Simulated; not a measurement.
System: 1T (CdI2-type) HfS2. Method: r²SCAN+SOC (PAW).

Numerical settings: plane-wave cutoff 560 eV, 12×12×6 k mesh (along the axes of the cell as run), Fermi–Dirac smearing 0.01 eV, PAW data made under PBE.

Properties against volume:

Shape and atoms are relaxed at each volume.

| V (Å³/atom) | P (GPa) | direct gap at Γ (eV) | smallest gap on the k mesh (eV) | c (Å) |
|---|---|---|---|---|
| 22.586 | 0.86 | 2.244 | 1.394 | 5.933 |
| 23.056 | 0.36 | 2.297 | 1.480 | 6.030 |
| 23.527 | 0.00 | 2.303 | 1.506 | 6.133 |
| 23.997 | -0.23 | 2.308 | 1.529 | 6.241 |
| 24.468 | -0.40 | 2.313 | 1.546 | 6.353 |

The fundamental gap (1.51 eV at the equilibrium volume, with added k points) lies elsewhere than Γ–Γ.

Measured, for comparison: band gap 1.8 eV (temperature not stated, not corrected to a static lattice, fundamental, indirect, our sources range from 1.80 to 1.96; as tabulated in Rybak et al. (2022), arXiv:2210.12074).

Note: for a layered or molecular solid the relaxed cell lies over 5 % above the published volume, where the minimum can be shallow; the cell comes from a level without a dispersion term, which matters for the spacing of layers, chains or molecules; the bulk modulus comes from volumes at which shape and atoms were relaxed.
